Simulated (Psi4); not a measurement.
# UB97M-V/heavy-aug-cc-pVTZ (density fitting) run of O3 (SMILES O=[O+][O-])

Aim: the vertical ionisation energy of O3 at UB97M-V/heavy-aug-cc-pVTZ (density fitting), from 2 runs. 

The results are computed with Psi4 1.11.

3 further runs of the same task are left out: 2 that didn't finish, 1 set aside as unsound or not needed.

**Measured values to compare with.**

NIST CCCBDB quotes, for the gas: dipole moment 0.53 D.

The runs below are set against these values where they give the same quantity.

## 1. The system as given

The species is O3 (3 atoms), meant as a singlet with charge 0. As SMILES, `O=[O+][O-]`. The shape is that of a PBE0-D4/def2-TZVP optimisation.

Bond lengths: O1–O2 1.238 Å, O2–O3 1.238 Å. Angles: O1–O2–O3 118.4°.

## 2. A single-point energy at UB97M-V/heavy-aug-cc-pVTZ (density fitting)

Contents of o3.xyz:

```xyz
3
O3
O      0.848700    -0.535900     0.409500
O     -0.228900    -0.317600    -0.159400
O     -0.619800     0.853500    -0.250100
```

Contents of calc.py:

```python
import psi4

psi4.set_memory(1600000000)
psi4.set_num_threads(1)
psi4.set_output_file('output.dat', False)

with open('o3.xyz') as f:
    atoms = ''.join(f.readlines()[2:])
m = psi4.geometry('0 1\n' + atoms + '')

options = {'basis': 'heavy-aug-cc-pVTZ', 'reference': 'uks'}
psi4.set_options(options)

e_tot = psi4.energy('b97m-v')
print('E =', round(e_tot, 9))
for k, v in sorted(psi4.core.scalar_variables().items()):
    print(f'{k:45s} {v:18.10f}')
```

Command:

```
$ python calc.py
```

output.dat:

```text
[...]
  Running in cs symmetry.
[...]
  Nuclear repulsion =   70.641648328371076
[...]
  Multiplicity = 1
[...]
  Nalpha       = 12
  Nbeta        = 12
[...]
    Number of basis functions: 138
[...]
   @DF-UKS iter   1:  -225.32564186127507   -1.16039e-01   5.87450e-03 DIIS/ADIIS
[...]
   @DF-UKS iter   8:  -225.43954882412851   -3.45302e-07   7.20659e-07 DIIS
[...]
   @S^2 Observed:               -8.171241461E-14
[...]
    Orbital Energies [Eh]
    ---------------------
    Alpha Occupied:
       1Ap   -19.459418     2Ap   -19.273733     3Ap   -19.273730
       4Ap    -1.383451     5Ap    -1.104997     6Ap    -0.772028
       1App   -0.584497     7Ap    -0.576614     8Ap    -0.573716
       2App   -0.346889     9Ap    -0.320838    10Ap    -0.308751
    Alpha Virtual:
       3App   -0.214216    11Ap     0.042545    12Ap     0.044618
      13Ap     0.049196     4App    0.077133    14Ap     0.085677
      15Ap     0.125229     5App    0.134189    16Ap     0.144272
       6App    0.149388    17Ap     0.151329    18Ap     0.180633
      19Ap     0.201730    20Ap     0.267928    21Ap     0.286176
[...]
  @DF-UKS Final Energy:  -225.43954882412851
   => Energetics <=
    Nuclear Repulsion Energy =             70.6416483283710761
    One-Electron Energy =                -449.0355211181953337
    Two-Electron Energy =                 178.4376630301580064
    DFT Exchange-Correlation Energy =     -25.5830930701128842
    Empirical Dispersion Energy =           0.0000000000000000
    VV10 Nonlocal Energy =                  0.0997540056506394
    Total Energy =                       -225.4395488241285079
[...]
 Multipole Moments:
 ------------------------------------------------------------------------------------
     Multipole            Electronic (a.u.)      Nuclear  (a.u.)        Total (a.u.)
 ------------------------------------------------------------------------------------
 L = 1.  Multiply by 2.5417464519 to convert [e a0] to [Debye]
 Dipole X            :         -0.1726181            0.0000000           -0.1726181
 Dipole Y            :         -0.1984867           -0.0000000           -0.1984867
 Dipole Z            :          0.0000000            0.0000000            0.0000000
 Magnitude           :                                                    0.2630475
[...]
```

The script printed:

```text
E = -225.439548824
CURRENT ENERGY                                   -225.4395488241
CURRENT REFERENCE ENERGY                         -225.4395488241
DD SOLVATION ENERGY                                 0.0000000000
DFT FUNCTIONAL TOTAL ENERGY                      -225.4395488241
DFT TOTAL ENERGY                                 -225.4395488241
DFT VV10 ENERGY                                     0.0997540057
DFT XC ENERGY                                     -25.5830930701
GRID ELECTRONS ALPHA                               12.0000016515
GRID ELECTRONS BETA                                12.0000016515
GRID ELECTRONS TOTAL                               24.0000033030
NUCLEAR REPULSION ENERGY                           70.6416483284
ONE-ELECTRON ENERGY                              -449.0355211182
PCM POLARIZATION ENERGY                             0.0000000000
PE ENERGY                                           0.0000000000
SCF ITERATION ENERGY                             -225.4395488241
SCF ITERATIONS                                      8.0000000000
SCF TOTAL ENERGY                                 -225.4395488241
TWO-ELECTRON ENERGY                               178.4376630302
XC GRID RADIAL POINTS                              75.0000000000
XC GRID SPHERICAL POINTS                          302.0000000000
XC GRID TOTAL POINTS                            66676.0000000000
```

Run time: 27 s. Hardware: 1 thread of AMD EPYC 7B13 (Zen 3), shared host; peak memory 0.87 GiB.

## 3. The doublet cation

Contents of input.json:

```json
{
 "schema_name": "qcschema_input",
 "schema_version": 1,
 "molecule": {
  "schema_name": "qcschema_molecule",
  "schema_version": 2,
  "symbols": ["O", "O", "O"],
  "geometry": [1.60381056, -1.01270423, 0.77384285, -0.43255831, -0.60017702, -0.30122234, -1.17125225, 1.61288125, -0.4726205],
  "molecular_charge": 1,
  "molecular_multiplicity": 2
 },
 "driver": "energy",
 "model": {
  "method": "b97m-v",
  "basis": "heavy-aug-cc-pVTZ"
 },
 "keywords": {
  "reference": "uks"
 }
}
```

Command:

```
$ psi4 --qcschema input.json -n 1 --memory 1600MB
```

stdout:

```text
[...]
  Running in cs symmetry.
[...]
  Nuclear repulsion =   70.641648351295615
[...]
  Multiplicity = 2
[...]
  Nalpha       = 12
  Nbeta        = 11
[...]
    Number of basis functions: 138
[...]
   @DF-UKS iter   1:  -224.86515061359208    3.44453e-01   5.32555e-03 ADIIS/DIIS
[...]
   @DF-UKS iter  12:  -224.96968141627744   -2.69059e-08   5.94413e-07 DIIS
[...]
   @S^2 Observed:                7.564063525E-01
[...]
    Orbital Energies [Eh]
    ---------------------
    Alpha Occupied:
       1Ap   -19.856711     2Ap   -19.698692     3Ap   -19.698678
       4Ap    -1.769781     5Ap    -1.500275     6Ap    -1.155834
       7Ap    -0.957616     8Ap    -0.952508     1App   -0.950885
       2App   -0.720070     9Ap    -0.716239    10Ap    -0.712805
    Alpha Virtual:
       3App   -0.586332    11Ap    -0.300436    12Ap    -0.213666
      13Ap    -0.172469     4App   -0.119604    14Ap    -0.119530
      15Ap    -0.104028    16Ap    -0.049442    17Ap    -0.047108
       5App   -0.040355    18Ap    -0.032753     6App   -0.028255
      19Ap     0.027073    20Ap     0.076810    21Ap     0.100333
[...]
  @DF-UKS Final Energy:  -224.96968141627744
   => Energetics <=
    Nuclear Repulsion Energy =             70.6416483512956148
    One-Electron Energy =                -439.8881949860626150
    Two-Electron Energy =                 169.3148046694612106
    DFT Exchange-Correlation Energy =     -25.1346545902222829
    Empirical Dispersion Energy =           0.0000000000000000
    VV10 Nonlocal Energy =                  0.0967151392506415
    Total Energy =                       -224.9696814162774388
[...]
 Multipole Moments:
 ------------------------------------------------------------------------------------
     Multipole            Electronic (a.u.)      Nuclear  (a.u.)        Total (a.u.)
 ------------------------------------------------------------------------------------
 L = 1.  Multiply by 2.5417464519 to convert [e a0] to [Debye]
 Dipole X            :         -0.0388746            0.0000000           -0.0388746
 Dipole Y            :         -0.0448760           -0.0000000           -0.0448760
 Dipole Z            :          0.0000000            0.0000000            0.0000000
 Magnitude           :                                                    0.0593725
[...]
```

The result, in JSON:

```text
{
 "driver": "energy",
 "model": {
  "method": "b97m-v",
  "basis": "heavy-aug-cc-pVTZ"
 },
 "success": true,
 "return_result": -224.96968141627744,
 "properties": {
  "calcinfo_nbasis": 138,
  "calcinfo_nmo": 138,
  "calcinfo_nalpha": 12,
  "calcinfo_nbeta": 11,
  "calcinfo_natom": 3,
  "nuclear_repulsion_energy": 70.64164835129561,
  "return_energy": -224.96968141627744,
  "scf_one_electron_energy": -439.8881949860626,
  "scf_two_electron_energy": 169.3148046694612,
  "scf_vv10_energy": 0.09671513925064154,
  "scf_xc_energy": -25.134654590222283,
  "scf_dipole_moment": [-0.0388746139133839, -0.04487603637034855, 0.0],
  "scf_total_energy": -224.96968141627744,
  "scf_iterations": 12
 }
}
```

Run time: 38 s. Hardware: 1 thread of AMD EPYC 7B13 (Zen 3), shared host; peak memory 0.87 GiB.

## 4. Summary of results

Level: UB97M-V/heavy-aug-cc-pVTZ (density fitting).

| quantity | value |
| --- | --- |
| singlet O3: total energy | -225.43955 Eh |
| singlet O3: dipole moment | 0.67 D |
| singlet O3: HOMO energy | -8.40 eV |
| singlet O3: LUMO energy | -5.83 eV |
| singlet O3: HOMO–LUMO gap | 2.57 eV |
| doublet cation: total energy | -224.96968 Eh |
| doublet cation: HOMO energy (highest over α and β) | -18.06 eV |
| doublet cation: LUMO energy (lowest over α and β) | -17.20 eV |
| doublet cation: ⟨S²⟩ | 0.756 |
| vertical ionisation energy (to the doublet cation) | 12.786 eV |

In words: Removing an electron at fixed nuclei costs 12.79 eV (295 kcal/mol). The negative HOMO energy of the first species, 8.40 eV, lies 4.38 eV below that difference. Experiment gives 0.53 D for the dipole moment (NIST CCCBDB), so the computed value is 0.14 D (26 %) too high.
